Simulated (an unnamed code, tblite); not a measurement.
# The cluster Co₂S₂: one state, many levels

How do method and basis change the picture of the cluster Co₂S₂ (singlet)?

Program: unnamed code, Gaussian basis. Level of theory: as each input shows. These are calculated values, not measurements.

The runs, in order: GFN1-xTB, GFN2-xTB, PBE-D4/def2-TZVP, r2SCAN-D4/def2-TZVP, HSE06-D4/def2-TZVP, LDA/def2-TZVP, PBE-D4/def2-SVP, PBE0-D4/def2-SVP, HF/STO-3G, HF/6-31G, B3LYP-D4/6-31G, PBE0-D4/def2-TZVPD, PBE-D4/def2-TZVPD, r2SCAN-D4/def2-TZVPD, CCSD(T)/def2-TZVPP, MP2/def2-TZVP, RPA/def2-TZVP.

2 further runs of the same task are left out: 2 set aside as unsound or not needed.

### 1 The relaxed structure

The geometry is that of the singlet, from an earlier relaxation (r2SCAN-D4/def2-SVP). At that level it is the lowest of the isomers that a small search found.

4 atoms, charge 0, spin multiplicity 1.

Bond lengths: Co1–S3 2.042 Å, Co1–S4 2.042 Å, Co2–S3 2.042 Å, Co2–S4 2.042 Å. Angles: S3–Co1–S4 113.6°, S3–Co2–S4 113.6°, Co1–S3–Co2 66.4°, Co1–S4–Co2 66.4°.

No spin-orbit coupling is included.

PBE0-D4/def2-TZVP was run before; its log isn't repeated, and its numbers join the tables.

### 2 GFN1-xTB

Tight binding, by tblite at 300 K electronic temperature and without a spin-polarisation term:

```python
tblite.interface.Calculator('GFN1-xTB', numbers, positions, charge=0, uhf=0).singlepoint()
```

Energy -391.4568 eV, HOMO -11.23 eV, LUMO -10.51 eV.

### 3 GFN2-xTB

Tight binding, by tblite at 300 K electronic temperature and without a spin-polarisation term:

```python
tblite.interface.Calculator('GFN2-xTB', numbers, positions, charge=0, uhf=0).singlepoint()
```

Energy -373.8411 eV, HOMO -10.05 eV, LUMO -9.74 eV.

### 4 PBE-D4/def2-TZVP

start.molden holds the orbitals of an earlier run on this state, given as this run's starting guess.

Input file in.yaml:

```yaml
crystal:
  periodic: [false, false, false]
  atoms:
    - {symbol: Co, position_ang: [0.112090, -1.111723, -0.018555]}
    - {symbol: Co, position_ang: [-0.112095, 1.111721, 0.018566]}
    - {symbol: S, position_ang: [1.697576, 0.172693, -0.091606]}
    - {symbol: S, position_ang: [-1.697581, -0.172691, 0.091606]}
basis:
  gaussian: {orbitals: def2-TZVP, initial_orbitals: start.molden}
hamiltonian: {xc: pbe, dispersion: d4}
scf: {omitted_lower_state_checks: [starts]}
output: {orbitals: {seedname: orbitals}}
```

Started as:

```sh
$ dft run in.yaml --threads 4 --pin off --events-out ev --progress --plain --max-ram 4787MiB
```

Log:

```text
Functional definition: PBE
  name "PBE"
  cite "Perdew, Burke & Ernzerhof, Phys. Rev. Lett. 77, 3865 (1996) doi:10.1103/PhysRevLett.77.3865"
  parent pbe
  parameter kappa = 0.804
  parameter beta = 0.06672455060314922
  exchange = pbe_x(kappa = kappa, mu = beta*pi^2/3)
  correlation = pbe_c(beta = beta)
these checks for a lower state are left out or cut short: starts
1430 factors; their error is unknown
mean field evaluation 1: about -96906.9732 eV, gradient 1.5e1 eV
mean field evaluation 2: about -96907.3800 eV, gradient 1.0e0 eV
mean field evaluation 4: about -96907.3794 eV, gradient 1.6e-1 eV
mean field evaluation 8: about -96907.3796 eV, gradient 2.4e-5 eV
mean field -96907.37955564 eV, -3561.2805124886 hartree, gradient 1.6e-5 eV, S^2 0.000000; 0 other end points of the search recorded, 0 dependent functions left out
reference -96907.37959374 eV, -3561.2805138887 hartree; 43, 43 occupied and 121, 121 virtual orbitals, 1430 factors
Total energy: -96907.54832430 eV, -3561.2867146226 hartree
Checks for a lower state left out: starts
```

It took 2 s on 4 threads of AMD EPYC 7R43, shared host.

From the report: HOMO -4.58 eV, LUMO -4.51 eV.

### 5 r2SCAN-D4/def2-TZVP

in.yaml, as its differences from that of step 4:

```diff
@@ -9,3 +9,3 @@
   gaussian: {orbitals: def2-TZVP, initial_orbitals: start.molden}
-hamiltonian: {xc: pbe, dispersion: d4}
+hamiltonian: {xc: r2scan, dispersion: d4}
 scf: {omitted_lower_state_checks: [starts]}
```

Same command.

Log:

```text
Functional definition: r2SCAN
  name "r2SCAN"
  cite "Furness, Kaplan, Ning, Perdew & Sun, J. Phys. Chem. Lett. 11, 8208 (2020) doi:10.1021/acs.jpclett.0c02405"
  cite "Furness, Kaplan, Ning, Perdew & Sun, J. Phys. Chem. Lett. 11, 9248 (2020) doi:10.1021/acs.jpclett.0c03077"
  parent r2scan
  parameter k0 = 0.174
  parameter k1 = 0.065
  parameter a1 = 4.9479
  exchange = r2scan_x(k0 = k0, k1 = k1, a1 = a1)
  correlation = r2scan_c
these checks for a lower state are left out or cut short: starts
1430 factors; their error is unknown
mean field evaluation 1: about -96925.3602 eV, gradient 1.0e1 eV
mean field evaluation 2: about -96925.6090 eV, gradient 7.6e-1 eV
mean field evaluation 4: about -96925.5948 eV, gradient 1.6e-1 eV
mean field evaluation 8: about -96925.5949 eV, gradient 1.1e-5 eV
mean field -96925.59491664 eV, -3561.9499146585 hartree, gradient 7.7e-6 eV, S^2 0.000000; 0 other end points of the search recorded, 0 dependent functions left out
reference -96925.59492889 eV, -3561.9499151089 hartree; 43, 43 occupied and 121, 121 virtual orbitals, 1430 factors
Total energy: -96925.62695686 eV, -3561.9510921150 hartree
Checks for a lower state left out: starts
```

It took 4.7 s on 4 threads of AMD EPYC 7R43, shared host.

From the report: HOMO -4.86 eV, LUMO -4.43 eV.

### 6 HSE06-D4/def2-TZVP

in.yaml, as its differences from that of step 5:

```diff
@@ -9,3 +9,3 @@
   gaussian: {orbitals: def2-TZVP, initial_orbitals: start.molden}
-hamiltonian: {xc: r2scan, dispersion: d4}
+hamiltonian: {xc: hse06, dispersion: d4}
 scf: {omitted_lower_state_checks: [starts]}
```

Same command.

Log (excerpt; [...] marks lines left out):

```text
Functional definition: HSE06
  name "HSE06"
  cite "Heyd, Scuseria & Ernzerhof, J. Chem. Phys. 118, 8207 (2003) doi:10.1063/1.1564060"
  cite "Krukau, Vydrov, Izmaylov & Scuseria, J. Chem. Phys. 125, 224106 (2006) doi:10.1063/1.2404663"
  cite "Heyd & Scuseria, J. Chem. Phys. 120, 7274 (2004) doi:10.1063/1.1668634"
  cite "Ernzerhof & Perdew, J. Chem. Phys. 109, 3313 (1998) doi:10.1063/1.476928"
  cite "Perdew, Burke & Ernzerhof, Phys. Rev. Lett. 77, 3865 (1996) doi:10.1103/PhysRevLett.77.3865"
  parent pbe
[...]
  # The whole range is PBE's own exchange, as in plane waves. The composition of these papers is wPBEh.
[...]
1612 factors; their error is unknown
71 factors; integrals over basis functions are off by at most 1.6e-6 eV
[...]
mean field -96904.33273772 eV, -3561.1685439952 hartree, gradient 8.4e-6 eV, S^2 0.000000; 0 other end points of the search recorded, 0 dependent functions left out
reference -96904.33277616 eV, -3561.1685454080 hartree; 43, 43 occupied and 121, 121 virtual orbitals, 1612 factors
Total energy: -96904.46962138 eV, -3561.1735743769 hartree
Checks for a lower state left out: starts
```

Run time: 11 s. Hardware: 4 threads of AMD EPYC 7R43, shared host; peak memory 0.82 GiB.

HOMO -5.90 eV, LUMO -3.70 eV.

### 7 LDA/def2-TZVP

in.yaml, as its differences from that of step 6:

```diff
@@ -9,3 +9,3 @@
   gaussian: {orbitals: def2-TZVP, initial_orbitals: start.molden}
-hamiltonian: {xc: hse06, dispersion: d4}
+hamiltonian: {xc: lda}
 scf: {omitted_lower_state_checks: [starts]}
```

Same command.

Log:

```text
Functional definition: SPW92
  name "SPW92"
  cite "Dirac, Proc. Camb. Phil. Soc. 26, 376 (1930) doi:10.1017/S0305004100016108"
  cite "Slater, Phys. Rev. 81, 385 (1951) doi:10.1103/PhysRev.81.385"
  cite "Perdew & Wang, Phys. Rev. B 45, 13244 (1992) doi:10.1103/PhysRevB.45.13244"
  exchange = slater_x
  correlation = pw_c
these checks for a lower state are left out or cut short: starts
1430 factors; their error is unknown
mean field evaluation 1: about -96716.6015 eV, gradient 3.1e1 eV
mean field evaluation 2: about -96717.2033 eV, gradient 1.4e0 eV
mean field evaluation 4: about -96717.2786 eV, gradient 2.0e-3 eV
mean field evaluation 8: about -96717.2463 eV, gradient 3.3e-5 eV
mean field -96717.24630388 eV, -3554.2932443633 hartree, gradient 3.3e-5 eV, S^2 0.000000; 0 other end points of the search recorded, 0 dependent functions left out
reference -96717.24634010 eV, -3554.2932456945 hartree; 43, 43 occupied and 121, 121 virtual orbitals, 1430 factors
Total energy: -96717.24634010 eV, -3554.2932456945 hartree
Checks for a lower state left out: starts
```

Wall time 1.2 s (4 threads of AMD EPYC 7R43, shared host).

HOMO -4.72 eV, LUMO -4.77 eV. Doubts: an empty level lies below a filled one.

### 8 PBE-D4/def2-SVP

in.yaml, as its differences from that of step 7:

```diff
@@ -8,4 +8,4 @@
 basis:
-  gaussian: {orbitals: def2-TZVP, initial_orbitals: start.molden}
-hamiltonian: {xc: lda}
+  gaussian: {orbitals: def2-SVP, initial_orbitals: start.molden}
+hamiltonian: {xc: pbe, dispersion: d4}
 scf: {omitted_lower_state_checks: [starts]}
```

Same command.

Log:

```text
Functional definition: PBE
  name "PBE"
  cite "Perdew, Burke & Ernzerhof, Phys. Rev. Lett. 77, 3865 (1996) doi:10.1103/PhysRevLett.77.3865"
  parent pbe
  parameter kappa = 0.804
  parameter beta = 0.06672455060314922
  exchange = pbe_x(kappa = kappa, mu = beta*pi^2/3)
  correlation = pbe_c(beta = beta)
these checks for a lower state are left out or cut short: starts
1182 factors; their error is unknown
mean field evaluation 1: about -96887.2146 eV, gradient 1.5e1 eV
mean field evaluation 2: about -96888.0909 eV, gradient 2.1e0 eV
mean field evaluation 4: about -96888.1341 eV, gradient 4.2e-3 eV
mean field evaluation 8: about -96888.0684 eV, gradient 2.9e-5 eV
mean field -96888.06836487 eV, -3560.5708393175 hartree, gradient 2.9e-5 eV, S^2 0.000000; 0 other end points of the search recorded, 0 dependent functions left out
reference -96888.06841125 eV, -3560.5708410221 hartree; 43, 43 occupied and 55, 55 virtual orbitals, 1182 factors
Total energy: -96888.23714182 eV, -3560.5770417559 hartree
Checks for a lower state left out: starts
```

Wall time 1.2 s (4 threads of AMD EPYC 7R43, shared host).

Report: HOMO -4.14 eV, LUMO -4.13 eV.

### 9 PBE0-D4/def2-SVP

in.yaml, as its differences from that of step 8:

```diff
@@ -9,3 +9,3 @@
   gaussian: {orbitals: def2-SVP, initial_orbitals: start.molden}
-hamiltonian: {xc: pbe, dispersion: d4}
+hamiltonian: {xc: pbe0, dispersion: d4}
 scf: {omitted_lower_state_checks: [starts]}
```

Launched as before.

Log (excerpt; [...] marks lines left out):

```text
Functional definition: PBE0
  name "PBE0"
  cite "Adamo & Barone, J. Chem. Phys. 110, 6158 (1999) doi:10.1063/1.478522"
  cite "Perdew, Burke & Ernzerhof, Phys. Rev. Lett. 77, 3865 (1996) doi:10.1103/PhysRevLett.77.3865"
  parent pbe
[...]
982 factors; integrals over basis functions are off by at most 7.9e-4 eV
[...]
mean field -96886.07738972 eV, -3560.4976723301 hartree, gradient 7.7e-6 eV, S^2 0.000000; 0 other end points of the search recorded, 0 dependent functions left out
reference -96886.07742723 eV, -3560.4976737088 hartree; 43, 43 occupied and 55, 55 virtual orbitals, 982 factors
Total energy: -96886.22001380 eV, -3560.5029136687 hartree
Checks for a lower state left out: starts
```

It took 3.5 s on 4 threads of AMD EPYC 7R43, shared host.

From the report: HOMO -5.71 eV, LUMO -2.84 eV.

### 10 HF/STO-3G

in.yaml, as its differences from that of step 9:

```diff
@@ -8,4 +8,4 @@
 basis:
-  gaussian: {orbitals: def2-SVP, initial_orbitals: start.molden}
-hamiltonian: {xc: pbe0, dispersion: d4}
+  gaussian: {orbitals: STO-3G}
+hamiltonian: {xc: hf}
 scf: {omitted_lower_state_checks: [starts]}
```

Launched as before.

Log:

```text
Functional definition: HF
  name "HF"
  cite "Fock, Z. Phys. 61, 126 (1930) doi:10.1007/BF01340294"
  parent pbe
  exchange = exact_x
  correlation = 0
these checks for a lower state are left out or cut short: starts
507 factors; integrals over basis functions are off by at most 2.9e-4 eV
mean field evaluation 1: about -95439.3261 eV, gradient 2.7e2 eV
mean field evaluation 2: about -95439.6426 eV, gradient 2.7e2 eV
mean field evaluation 4: about -95345.7503 eV, gradient 2.8e2 eV
mean field evaluation 8: about -95724.2562 eV, gradient 3.3e1 eV
mean field evaluation 16: about -95751.9417 eV, gradient 4.0e-1 eV
mean field evaluation 32: about -95752.4219 eV, gradient 3.0e-5 eV
mean field -95752.42190740 eV, -3518.8366017743 hartree, gradient 5.0e-6 eV, S^2 0.000000; 0 other end points of the search recorded, 0 dependent functions left out
reference -95752.42190740 eV, -3518.8366017743 hartree; 43, 43 occupied and 11, 11 virtual orbitals, 507 factors
Total energy: -95752.42190740 eV, -3518.8366017743 hartree
Checks for a lower state left out: starts
```

Run time: 1.4 s. Hardware: 4 threads of AMD EPYC 7R43, shared host.

HOMO -5.20 eV, LUMO 2.05 eV.

### 11 HF/6-31G

in.yaml, as its differences from that of step 10:

```diff
@@ -8,3 +8,3 @@
 basis:
-  gaussian: {orbitals: STO-3G}
+  gaussian: {orbitals: 6-31G}
 hamiltonian: {xc: hf}
```

The command is unchanged.

Log:

```text
Functional definition: HF
  name "HF"
  cite "Fock, Z. Phys. 61, 126 (1930) doi:10.1007/BF01340294"
  parent pbe
  exchange = exact_x
  correlation = 0
these checks for a lower state are left out or cut short: starts
845 factors; integrals over basis functions are off by at most 6.8e-4 eV
mean field evaluation 1: about -96759.6650 eV, gradient 1.2e2 eV
mean field evaluation 2: about -96760.2166 eV, gradient 1.2e2 eV
mean field evaluation 4: about -96779.9315 eV, gradient 3.2e1 eV
mean field evaluation 8: about -96782.0278 eV, gradient 1.9e0 eV
mean field evaluation 16: about -96782.4027 eV, gradient 2.4e-1 eV
mean field evaluation 32: about -96790.0737 eV, gradient 3.0e-1 eV
mean field evaluation 64: about -96791.5020 eV, gradient 4.5e-5 eV
mean field -96791.50201242 eV, -3557.0220913200 hartree, gradient 4.8e-6 eV, S^2 0.000000; 0 other end points of the search recorded, 0 dependent functions left out
reference -96791.50201242 eV, -3557.0220913200 hartree; 43, 43 occupied and 41, 41 virtual orbitals, 845 factors
Total energy: -96791.50201242 eV, -3557.0220913200 hartree
Checks for a lower state left out: starts
```

Run time: 5.5 s. Hardware: 4 threads of AMD EPYC 7R43, shared host.

Report: HOMO -9.36 eV, LUMO -0.41 eV.

[end of part 1 of 2]
